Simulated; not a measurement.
In DFT-PBE with PAW potentials, BaTiO3 in the cubic perovskite structure (Pm-3m) relaxes to a = 4.019 Å. Ba has 12 nearest neighbours from 2.84 Å (cuboctahedral); Ti has 6 nearest neighbours from 2.01 Å (octahedral). Its formation energy from the elements is -3.07 eV/atom, with no fitted shifts.

It is gapped at this level: 1.78 eV (indirect). The valence maximum lies at R and the conduction minimum at Γ. HSE06 on the same cell gives 3.15 eV. Gap from PBE with spin–orbit coupling: 1.77 eV.

An equation-of-state fit gives a bulk modulus of 163 GPa. The relaxed-ion elastic constants in GPa are C11 = 282, C12 = 103, C44 = 119. The elastic constants imply a Debye temperature near 593 K. Perturbation theory gives ε∞ = 6.71. Born charges are Ba +2.76, Ti +7.39, O -3.38 e. The phonon dispersion is unstable, down to 246i cm⁻¹. Without the LO–TO term the highest mode at Γ lies at 454 cm⁻¹. Bader charges are Ba +1.54, Ti +2.22, O -1.25 e.

Measured, for comparison: gap (eV) 3.20 [temperature not stated; as given in Yu-ichiro Matsushita, Kazuma Nakamura, Atsushi Oshiyama, Physical Review B (2011), arXiv:1104.2769] against 1.78 (1.77 with spin–orbit coupling); HSE06 3.15; a (Å) 4.001 [high temperature; as given in Yubo Zhang, Jianwei Sun, John P. Perdew et al., Physical review. B. (2017), arXiv:1702.04817] against 4.019; B₀ (GPa) 162 [temperature not stated; as given in Yu-ichiro Matsushita, Kazuma Nakamura, Atsushi Oshiyama, Physical Review B (2011), arXiv:1104.2769] against 163. The calculation is for a static lattice.

This is a known high-temperature phase of the composition, computed here at zero pressure and temperature. Symmetry was held in the PBE relaxation. No spin polarisation was allowed. The references are the lowest solids computed at this level, not always the standard phases (solids in place of the gases). Scalar-relativistic: spin–orbit coupling is off unless named, which matters more the heavier the elements.

Potentials: the later of the program's two PAW sets.
